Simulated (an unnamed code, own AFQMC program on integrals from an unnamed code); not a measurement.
# BSiH₃ (triplet): AFQMC on the coupled-cluster ladder at distance Si1–B2 = 3.094 Å, cc-pVDZ

Aim: compute BSiH₃ (triplet) with auxiliary-field quantum Monte Carlo on the same integrals as coupled cluster, and set the energies side by side.

Computed with the unnamed code, Gaussian basis, and an in-house AFQMC program on its integrals; all values are calculated. Level: cc-pVDZ, frozen cores.

To be run: PBE (unrestricted); r2SCAN (unrestricted); PBE0 (unrestricted); B3LYP (unrestricted); wB97M-V (unrestricted); B2PLYP (unrestricted); CCSD(T) on UHF; CCSDT(Q) on UHF; Phaseless AFQMC, single-determinant trial on UHF; CCSD(T) on ROHF; CCSDT(Q) on ROHF; Phaseless AFQMC, single-determinant trial on ROHF.

4 further runs of the same task are left out: 4 that didn't finish.

### Step 1. The system

The geometry derives from a PBE0/def2-TZVP stationary point (not a proven minimum). One bond is set to the value named and the two fragments are kept rigid.

5 atoms, charge 0, spin multiplicity 3.

Atoms are counted from 1 here; the program's logs count them from 0.

Bond lengths: Si1–H3 1.498 Å, B2–H4 1.198 Å, B2–H5 1.192 Å. Angles: H4–B2–H5 121.6°.

### Step 2. PBE (unrestricted)

File in.yaml:

```yaml
crystal:
  periodic: [false, false, false]
  atoms:
    - {symbol: Si, position_ang: [0.000000, -0.118077, 0.948424]}
    - {symbol: B, position_ang: [0.000000, 0.162875, -2.132793]}
    - {symbol: H, position_ang: [0.000000, 1.062854, 1.870293]}
    - {symbol: H, position_ang: [0.000000, 1.274512, -2.578144]}
    - {symbol: H, position_ang: [0.000000, -0.794196, -2.843298]}
basis:
  gaussian: {orbitals: cc-pVDZ}
magnetization: {spin_polarized: true, initial_magnetization: 2}
hamiltonian: {xc: {name: PBE}}
output: {orbitals: {seedname: orbitals}}
```

Launch:

```sh
$ dft run in.yaml --threads 1 --pin off --events-out ev --progress --plain --max-ram 1382MiB
```

Standard output:

```text
Functional definition: PBE
  name "PBE"
  cite "Perdew, Burke & Ernzerhof, Phys. Rev. Lett. 77, 3865 (1996) doi:10.1103/PhysRevLett.77.3865"
  parent pbe
  parameter kappa = 0.804
  parameter beta = 0.06672455060314922
  exchange = pbe_x(kappa = kappa, mu = beta*pi^2/3)
  correlation = pbe_c(beta = beta)
566 factors; their error is unknown
mean field evaluation 1: about -8584.5153 eV, gradient 2.4e1 eV
mean field evaluation 2: about -8498.5633 eV, gradient 7.3e1 eV
mean field evaluation 4: about -8591.4631 eV, gradient 3.5e0 eV
mean field evaluation 8: about -8591.6080 eV, gradient 4.9e-2 eV
mean field evaluation 16: about -8591.5874 eV, gradient 2.6e-5 eV
mean field evaluation 32: about -8589.6658 eV, gradient 5.5e-2 eV
mean field -8591.58743249 eV, -315.7350145570 hartree, gradient 2.6e-5 eV, S^2 2.015885; 4 other end points of the search recorded, 0 dependent functions left out
reference -8591.58746775 eV, -315.7350158528 hartree; 12, 10 occupied and 35, 37 virtual orbitals, 566 factors
Total energy: -8591.58746775 eV, -315.7350158528 hartree
```

Wall time 4.9 s (1 thread of Arm Neoverse N1, shared host).

From the report: ⟨S²⟩ of the determinant 2.016 (pure triplet: 2.00).

### Step 3. r2SCAN (unrestricted)

Changes to in.yaml since step 2:

```diff
@@ -11,3 +11,2 @@
 magnetization: {spin_polarized: true, initial_magnetization: 2}
-hamiltonian: {xc: {name: PBE}}
-output: {orbitals: {seedname: orbitals}}
+hamiltonian: {xc: {name: r2SCAN}}
```

Launched as before.

Standard output:

```text
Functional definition: r2SCAN
  name "r2SCAN"
  cite "Furness, Kaplan, Ning, Perdew & Sun, J. Phys. Chem. Lett. 11, 8208 (2020) doi:10.1021/acs.jpclett.0c02405"
  cite "Furness, Kaplan, Ning, Perdew & Sun, J. Phys. Chem. Lett. 11, 9248 (2020) doi:10.1021/acs.jpclett.0c03077"
  parent r2scan
  parameter k0 = 0.174
  parameter k1 = 0.065
  parameter a1 = 4.9479
  exchange = r2scan_x(k0 = k0, k1 = k1, a1 = a1)
  correlation = r2scan_c
566 factors; their error is unknown
mean field evaluation 1: about -8589.9372 eV, gradient 2.1e1 eV
mean field evaluation 2: about -8524.2361 eV, gradient 5.8e1 eV
mean field evaluation 4: about -8595.4678 eV, gradient 3.9e0 eV
mean field evaluation 8: about -8595.6991 eV, gradient 1.7e-1 eV
mean field evaluation 16: about -8595.6796 eV, gradient 4.0e-4 eV
mean field evaluation 32: about -8595.6796 eV, gradient 1.6e-5 eV
mean field -8595.67962081 eV, -315.8853997039 hartree, gradient 1.0e-5 eV, S^2 2.050051; 5 other end points of the search recorded, 0 dependent functions left out
reference -8595.67963221 eV, -315.8854001228 hartree; 12, 10 occupied and 35, 37 virtual orbitals, 566 factors
Total energy: -8595.67963221 eV, -315.8854001228 hartree
```

It took 14 s on 1 thread of Arm Neoverse N1, shared host.

From the report: ⟨S²⟩ of the determinant 2.050 (pure triplet: 2.00).

### Step 4. PBE0 (unrestricted)

Changes to in.yaml since step 3:

```diff
@@ -11,2 +11,3 @@
 magnetization: {spin_polarized: true, initial_magnetization: 2}
-hamiltonian: {xc: {name: r2SCAN}}
+hamiltonian: {xc: {name: PBE0}}
+output: {orbitals: {seedname: orbitals}}
```

The command is unchanged.

Standard output:

```text
Functional definition: PBE0
  name "PBE0"
  cite "Adamo & Barone, J. Chem. Phys. 110, 6158 (1999) doi:10.1063/1.478522"
  cite "Perdew, Burke & Ernzerhof, Phys. Rev. Lett. 77, 3865 (1996) doi:10.1103/PhysRevLett.77.3865"
  parent pbe
  parameter a = 0.25
  parameter kappa = 0.804
  parameter beta = 0.06672455060314922
  exchange = (1 - a)*pbe_x(kappa = kappa, mu = beta*pi^2/3) + a*exact_x
  correlation = pbe_c(beta = beta)
449 factors; integrals over basis functions are off by at most 1.3e-3 eV
mean field evaluation 1: about -8588.9258 eV, gradient 1.7e1 eV
mean field evaluation 2: about -8580.3139 eV, gradient 3.1e1 eV
mean field evaluation 4: about -8592.3303 eV, gradient 2.0e0 eV
mean field evaluation 8: about -8592.4940 eV, gradient 3.8e-1 eV
mean field evaluation 16: about -8592.5050 eV, gradient 1.8e-3 eV
mean field evaluation 32: about -8591.1894 eV, gradient 6.1e0 eV
mean field -8592.50496543 eV, -315.7687332704 hartree, gradient 1.2e-5 eV, S^2 2.041802; 3 other end points of the search recorded, 0 dependent functions left out
reference -8592.50499176 eV, -315.7687342382 hartree; 12, 10 occupied and 35, 37 virtual orbitals, 449 factors
Total energy: -8592.50499176 eV, -315.7687342382 hartree
```

It took 3.2 s on 1 thread of Arm Neoverse N1, shared host.

From the report: ⟨S²⟩ of the determinant 2.042 (pure triplet: 2.00).

### Step 5. B3LYP (unrestricted)

Changes to in.yaml since step 4:

```diff
@@ -11,3 +11,2 @@
 magnetization: {spin_polarized: true, initial_magnetization: 2}
-hamiltonian: {xc: {name: PBE0}}
-output: {orbitals: {seedname: orbitals}}
+hamiltonian: {xc: {name: B3LYP}}
```

Same command.

Standard output:

```text
Functional definition: B3LYP
  name "B3LYP"
  cite "Stephens, Devlin, Chabalowski & Frisch, J. Phys. Chem. 98, 11623 (1994) doi:10.1021/j100096a001"
  cite "Becke, Phys. Rev. A 38, 3098 (1988) doi:10.1103/PhysRevA.38.3098"
  cite "Lee, Yang & Parr, Phys. Rev. B 37, 785 (1988) doi:10.1103/PhysRevB.37.785"
  cite "Vosko, Wilk & Nusair, Can. J. Phys. 58, 1200 (1980) doi:10.1139/p80-159"
  parameter a0 = 0.2
  parameter ax = 0.72
  parameter ac = 0.81
  exchange = (1 - a0 - ax)*slater_x + ax*b88_x + a0*exact_x
  correlation = (1 - ac)*vwn_rpa_c + ac*lyp_c
449 factors; integrals over basis functions are off by at most 1.3e-3 eV
mean field evaluation 1: about -8593.1495 eV, gradient 1.9e1 eV
mean field evaluation 2: about -8562.3800 eV, gradient 4.2e1 eV
mean field evaluation 4: about -8597.4658 eV, gradient 3.7e0 eV
mean field evaluation 8: about -8597.7771 eV, gradient 3.1e-1 eV
mean field evaluation 16: about -8597.7796 eV, gradient 2.2e-4 eV
mean field -8597.77963804 eV, -315.9625739137 hartree, gradient 4.0e-5 eV, S^2 2.027785; 1 other end points of the search recorded, 0 dependent functions left out
reference -8597.77986745 eV, -315.9625823442 hartree; 12, 10 occupied and 35, 37 virtual orbitals, 449 factors
Total energy: -8597.77986745 eV, -315.9625823442 hartree
```

Run time: 2.6 s. Hardware: 1 thread of Arm Neoverse N1, shared host.

From the report: ⟨S²⟩ of the determinant 2.028 (pure triplet: 2.00).

### Step 6. wB97M-V (unrestricted)

Changes to in.yaml since step 5:

```diff
@@ -11,2 +11,3 @@
 magnetization: {spin_polarized: true, initial_magnetization: 2}
-hamiltonian: {xc: {name: B3LYP}}
+hamiltonian: {xc: {name: wB97M-V}}
+output: {orbitals: {seedname: orbitals}}
```

Same command.

Standard output:

```text
Functional definition: wB97M-V
  name "wB97M-V"
  cite "Mardirossian & Head-Gordon, J. Chem. Phys. 144, 214110 (2016) doi:10.1063/1.4952647"
  cite "Becke, J. Chem. Phys. 107, 8554 (1997) doi:10.1063/1.475007"
  cite "Vydrov & Van Voorhis, J. Chem. Phys. 133, 244103 (2010) doi:10.1063/1.3521275"
  # Of w^i u^j: cxij and so on, Table III.
  parameter omega = 0.3/bohr
  parameter cx = 0.15
  parameter cx01 = 1.007
  parameter cx10 = 0.259
  parameter css00 = 0.443
  parameter css04 = -1.437
  parameter css10 = -4.535
  parameter css20 = -3.390
  parameter css43 = 4.278
  parameter cos00 = 1.000
  parameter cos10 = 1.358
  parameter cos20 = 2.924
  parameter cos21 = -8.812
  parameter cos60 = -1.390
  parameter cos61 = 9.142
  parameter b = 6.0
  parameter c = 0.01
  gx(w, u) = 1 - cx + cx01*u + cx10*w
  gss(w, u) = css00 + css04*u^4 + css10*w + css20*w^2 + css43*w^4*u^3
  gos(w, u) = cos00 + cos10*w + (cos20 + cos21*u)*w^2 + (cos60 + cos61*u)*w^6
  exchange = spin_sum(e_x_unif_sr(omega)*gx(b97_w, b97_u_x)) + cx*exact_x_sr(omega) + exact_x_lr(omega)
  correlation = spin_sum(e_c_pw_mod_same_spin*gss(b97_w, b97_u_same))
      + integral(e_c_pw_mod_opposite_spin*gos(b97_w_opposite, b97_u_opposite)) + vv10(b, c)
449 factors; integrals over basis functions are off by at most 1.3e-3 eV
169 factors; integrals over basis functions are off by at most 1.3e-5 eV
mean field evaluation 1: about -8594.7241 eV, gradient 6.3e0 eV
mean field evaluation 2: about -8595.1256 eV, gradient 3.6e0 eV
mean field evaluation 4: about -8595.3258 eV, gradient 7.1e-1 eV
mean field evaluation 8: about -8595.4309 eV, gradient 2.5e-1 eV
mean field evaluation 16: about -8595.4397 eV, gradient 1.8e-3 eV
mean field -8595.43966475 eV, -315.8765814812 hartree, gradient 3.7e-5 eV, S^2 2.028688; 1 other end points of the search recorded, 0 dependent functions left out
reference -8595.43970199 eV, -315.8765828498 hartree; 12, 10 occupied and 35, 37 virtual orbitals, 449 factors
Total energy: -8595.43970199 eV, -315.8765828498 hartree
```

Run time: 13 s. Hardware: 1 thread of Arm Neoverse N1, shared host.

From the report: ⟨S²⟩ of the determinant 2.029 (pure triplet: 2.00).

### Step 7. B2PLYP (unrestricted)

Changes to in.yaml since step 6:

```diff
@@ -11,3 +11,3 @@
 magnetization: {spin_polarized: true, initial_magnetization: 2}
-hamiltonian: {xc: {name: wB97M-V}}
-output: {orbitals: {seedname: orbitals}}
+hamiltonian: {xc: {name: B2PLYP}}
+correlation: {electrons: outside_noble_gas}
```

The command is unchanged.

Standard output:

```text
Functional definition: B2PLYP
  name "B2PLYP"
  cite "Grimme, J. Chem. Phys. 124, 034108 (2006) doi:10.1063/1.2148954"
  cite "Becke, Phys. Rev. A 38, 3098 (1988) doi:10.1103/PhysRevA.38.3098"
  cite "Lee, Yang & Parr, Phys. Rev. B 37, 785 (1988) doi:10.1103/PhysRevB.37.785"
  parameter a = 0.53
  parameter c = 0.27
  exchange = (1 - a)*b88_x + a*exact_x
  correlation = (1 - c)*lyp_c + c*(mp2_os + mp2_ss)
449 factors; integrals over basis functions are off by at most 1.3e-3 eV
mean field evaluation 1: about -8589.6160 eV, gradient 9.4e0 eV
mean field evaluation 2: about -8589.6345 eV, gradient 9.4e0 eV
mean field evaluation 4: about -8590.9164 eV, gradient 1.6e0 eV
mean field evaluation 8: about -8591.1678 eV, gradient 1.9e-1 eV
mean field evaluation 16: about -8591.1687 eV, gradient 1.3e-3 eV
mean field evaluation 32: about -8591.1607 eV, gradient 4.6e-1 eV
mean field -8591.16866878 eV, -315.7196252744 hartree, gradient 4.2e-6 eV, S^2 2.069970; 2 other end points of the search recorded, 0 dependent functions left out
6 core orbitals not correlated: weight in the atoms' cores, before any rotation towards them, 1.000 or more for the frozen orbitals, at most 0.000 for the correlated occupied ones
reference -8591.16881446 eV, -315.7196306279 hartree; 6, 4 occupied and 35, 37 virtual orbitals, 449 factors
second order -4.78974908 eV of doubles, -0.00000000 eV of singles
Total energy: -8592.46204671 eV, -315.7671560366 hartree
```

Run time: 3.2 s. Hardware: 1 thread of Arm Neoverse N1, shared host.

From the report: ⟨S²⟩ of the determinant 2.070 (pure triplet: 2.00).

### Step 8. CCSD(T) on UHF

Changes to in.yaml since step 7:

```diff
@@ -11,3 +11,2 @@
 magnetization: {spin_polarized: true, initial_magnetization: 2}
-hamiltonian: {xc: {name: B2PLYP}}
-correlation: {electrons: outside_noble_gas}
+correlation: {method: ccsd_t, electrons: outside_noble_gas, hamiltonian_folder: ham}
```

Launched as before.

Standard output:

```text
Functional definition: HF
  name "HF"
  cite "Fock, Z. Phys. 61, 126 (1930) doi:10.1007/BF01340294"
  parent pbe
  exchange = exact_x
  correlation = 0
449 factors; integrals over basis functions are off by at most 1.3e-3 eV
mean field evaluation 1: about -8575.0311 eV, gradient 8.6e0 eV
mean field evaluation 2: about -8575.0496 eV, gradient 8.7e0 eV
mean field evaluation 4: about -8576.5655 eV, gradient 1.8e0 eV
mean field evaluation 8: about -8576.7859 eV, gradient 1.8e-1 eV
mean field evaluation 16: about -8576.7883 eV, gradient 2.4e-6 eV
mean field evaluation 32: about -8574.4954 eV, gradient 8.9e0 eV
mean field evaluation 64: about -8575.7333 eV, gradient 1.2e0 eV
mean field evaluation 96: about -8574.9455 eV, gradient 1.6e-1 eV
mean field evaluation 128: about -8575.5090 eV, gradient 1.2e-3 eV
mean field evaluation 160: about -8572.4249 eV, gradient 6.4e0 eV
mean field evaluation 192: about -8571.2325 eV, gradient 1.0e1 eV
mean field evaluation 224: about -8574.3853 eV, gradient 8.1e-3 eV
mean field evaluation 256: about -8574.9009 eV, gradient 1.6e-1 eV
mean field evaluation 288: about -8572.6048 eV, gradient 6.4e0 eV
mean field -8576.78829389 eV, -315.1911562445 hartree, gradient 2.4e-6 eV, S^2 2.165123; 10 other end points of the search recorded, 0 dependent functions left out
determinant -8576.78829389 eV, -315.1911562445 hartree, with singles and doubles -8581.69153347 eV, -315.3713469757 hartree
determinant -8575.80729116 eV, -315.1551050591 hartree, with singles and doubles -8580.72148657 eV, -315.3356984095 hartree
determinant -8575.50899384 eV, -315.1441428347 hartree, with singles and doubles -8580.97909702 eV, -315.3451654189 hartree
determinant -8574.95288264 eV, -315.1237061252 hartree, with singles and doubles -8579.92241613 eV, -315.3063331127 hartree
determinant -8574.38533575 eV, -315.1028491619 hartree, with singles and doubles -8580.05860732 eV, -315.3113380464 hartree
determinant -8574.32294429 eV, -315.1005563180 hartree, with singles and doubles -8579.14635316 eV, -315.2778133245 hartree
determinant -8573.46262618 eV, -315.0689402104 hartree, with singles and doubles -8578.19757178 eV, -315.2429462516 hartree
6 core orbitals not correlated: weight in the atoms' cores, before any rotation towards them, 1.000 or more for the frozen orbitals, at most 0.000 for the correlated occupied ones
reference -8576.78829389 eV, -315.1911562445 hartree; 6, 4 occupied and 35, 37 virtual orbitals, 449 factors
second order -3.63579481 eV of doubles, -0.00000000 eV of singles
cycle   1  -4.90267830 eV  change    5.6e-4 eV  update   3.8e-3
cycle   2  -4.90433010 eV  change   -1.7e-3 eV  update   3.0e-3
cycle   3  -4.90508926 eV  change   -7.6e-4 eV  update   1.6e-3
cycle   4  -4.90629689 eV  change   -1.2e-3 eV  update   9.6e-4
cycle   5  -4.90747391 eV  change   -1.2e-3 eV  update   4.6e-4
cycle   6  -4.90827133 eV  change   -8.0e-4 eV  update   2.6e-4
cycle   7  -4.90846725 eV  change   -2.0e-4 eV  update   1.6e-4
cycle   8  -4.90828331 eV  change    1.8e-4 eV  update   9.7e-5
cycle   9  -4.90815664 eV  change    1.3e-4 eV  update   5.8e-5
cycle  10  -4.90814388 eV  change    1.3e-5 eV  update   3.2e-5
cycle  11  -4.90815443 eV  change   -1.1e-5 eV  update   1.5e-5
cycle  12  -4.90815187 eV  change    2.6e-6 eV  update   7.1e-6
perturbative correction -0.13342953 eV, -0.0049034448 hartree
Total energy: -8581.82987529 eV, -315.3764309437 hartree
```

Wall time 8 s (1 thread of Arm Neoverse N1, shared host).

From the report: ⟨S²⟩ of the determinant 2.165 (pure triplet: 2.00); correlation -5.0416 eV; T1 0.040; largest double amplitude 0.09.

This run also writes the integrals to the folder ham.

### Step 9. CCSDT(Q) on UHF

Changes to in.yaml since step 8:

```diff
@@ -11,2 +11,2 @@
 magnetization: {spin_polarized: true, initial_magnetization: 2}
-correlation: {method: ccsd_t, electrons: outside_noble_gas, hamiltonian_folder: ham}
+correlation: {method: ccsdt_q, electrons: outside_noble_gas}
```

The command is unchanged.

Standard output:

```text
Functional definition: HF
  name "HF"
  cite "Fock, Z. Phys. 61, 126 (1930) doi:10.1007/BF01340294"
  parent pbe
  exchange = exact_x
  correlation = 0
876 factors; integrals over basis functions are off by at most 2.0e-7 eV
mean field evaluation 1: about -8575.0315 eV, gradient 8.6e0 eV
mean field evaluation 2: about -8575.0494 eV, gradient 8.7e0 eV
mean field evaluation 4: about -8576.5657 eV, gradient 1.8e0 eV
mean field evaluation 8: about -8576.7859 eV, gradient 1.8e-1 eV
mean field evaluation 16: about -8576.7883 eV, gradient 2.4e-6 eV
mean field evaluation 32: about -8574.4956 eV, gradient 8.9e0 eV
mean field evaluation 64: about -8575.7335 eV, gradient 1.2e0 eV
mean field evaluation 96: about -8574.9456 eV, gradient 1.6e-1 eV
mean field evaluation 128: about -8575.5090 eV, gradient 1.2e-3 eV
mean field evaluation 160: about -8572.4249 eV, gradient 6.4e0 eV
mean field evaluation 192: about -8571.2319 eV, gradient 1.0e1 eV
mean field evaluation 224: about -8574.3854 eV, gradient 8.2e-3 eV
mean field evaluation 256: about -8574.9009 eV, gradient 1.6e-1 eV
mean field evaluation 288: about -8575.5090 eV, gradient 6.3e-4 eV
mean field -8576.78831425 eV, -315.1911569929 hartree, gradient 2.4e-6 eV, S^2 2.165125; 10 other end points of the search recorded, 0 dependent functions left out
determinant -8576.78831425 eV, -315.1911569929 hartree, with singles and doubles -8581.69154866 eV, -315.3713475339 hartree
determinant -8575.80731157 eV, -315.1551058091 hartree, with singles and doubles -8580.72150536 eV, -315.3356991000 hartree
determinant -8575.50901958 eV, -315.1441437807 hartree, with singles and doubles -8580.97907768 eV, -315.3451647084 hartree
determinant -8574.95291943 eV, -315.1237074773 hartree, with singles and doubles -8579.92245170 eV, -315.3063344197 hartree
determinant -8574.38535608 eV, -315.1028499087 hartree, with singles and doubles -8580.05863347 eV, -315.3113390073 hartree
determinant -8574.32297097 eV, -315.1005572983 hartree, with singles and doubles -8579.14636793 eV, -315.2778138673 hartree
determinant -8573.46265601 eV, -315.0689413065 hartree, with singles and doubles -8578.19758985 eV, -315.2429469157 hartree
6 core orbitals not correlated: weight in the atoms' cores, before any rotation towards them, 1.000 or more for the frozen orbitals, at most 0.000 for the correlated occupied ones
reference -8576.78831425 eV, -315.1911569929 hartree; 6, 4 occupied and 35, 37 virtual orbitals, 876 factors
second order -3.63581971 eV of doubles, -0.00000000 eV of singles
cycle   1  -4.44170481 eV  change   -8.1e-1 eV  update   8.5e-2
cycle   2  -4.91016011 eV  change   -4.7e-1 eV  update   4.6e-2
cycle   3  -4.98962194 eV  change   -7.9e-2 eV  update   2.9e-2
cycle   4  -5.04545865 eV  change   -5.6e-2 eV  update   2.2e-2
cycle   5  -5.06737608 eV  change   -2.2e-2 eV  update   1.4e-2
cycle   6  -5.08527253 eV  change   -1.8e-2 eV  update   9.9e-3
cycle   7  -5.09971479 eV  change   -1.4e-2 eV  update   6.7e-3
cycle   8  -5.10802608 eV  change   -8.3e-3 eV  update   4.5e-3
cycle   9  -5.10933931 eV  change   -1.3e-3 eV  update   2.7e-3
cycle  10  -5.10934059 eV  change   -1.3e-6 eV  update   1.3e-3
cycle  11  -5.10961492 eV  change   -2.7e-4 eV  update   7.7e-4
cycle  12  -5.11039778 eV  change   -7.8e-4 eV  update   5.1e-4
cycle  13  -5.11065453 eV  change   -2.6e-4 eV  update   3.2e-4
cycle  14  -5.11076554 eV  change   -1.1e-4 eV  update   2.2e-4
cycle  15  -5.11064787 eV  change    1.2e-4 eV  update   1.4e-4
cycle  16  -5.11056453 eV  change    8.3e-5 eV  update   8.8e-5
cycle  17  -5.11055820 eV  change    6.3e-6 eV  update   5.2e-5
cycle  18  -5.11058902 eV  change   -3.1e-5 eV  update   3.3e-5
cycle  19  -5.11063604 eV  change   -4.7e-5 eV  update   2.5e-5
cycle  20  -5.11068178 eV  change   -4.6e-5 eV  update   1.8e-5
cycle  21  -5.11069778 eV  change   -1.6e-5 eV  update   1.1e-5
cycle  22  -5.11070412 eV  change   -6.3e-6 eV  update   7.0e-6
cycle  23  -5.11070865 eV  change   -4.5e-6 eV  update   4.9e-6
cycle  24  -5.11070980 eV  change   -1.1e-6 eV  update   3.4e-6
cycle  25  -5.11070973 eV  change    6.9e-8 eV  update   2.4e-6
cycle  26  -5.11070872 eV  change    1.0e-6 eV  update   1.7e-6
cycle  27  -5.11070743 eV  change    1.3e-6 eV  update   1.3e-6
cycle  28  -5.11070570 eV  change    1.7e-6 eV  update   7.8e-7
cycle  29  -5.11070487 eV  change    8.3e-7 eV  update   5.0e-7
perturbative correction -0.01214939 eV, -0.0004464819 hartree
Total energy: -8581.91116852 eV, -315.3794184148 hartree
```

Wall time 60 s (1 thread of Arm Neoverse N1, shared host); peak memory 0.35 GiB.

From the report: ⟨S²⟩ of the determinant 2.165 (pure triplet: 2.00); correlation -5.1229 eV; T1 0.051; largest double amplitude 0.13.

(Part 1 of 2 ends here.)
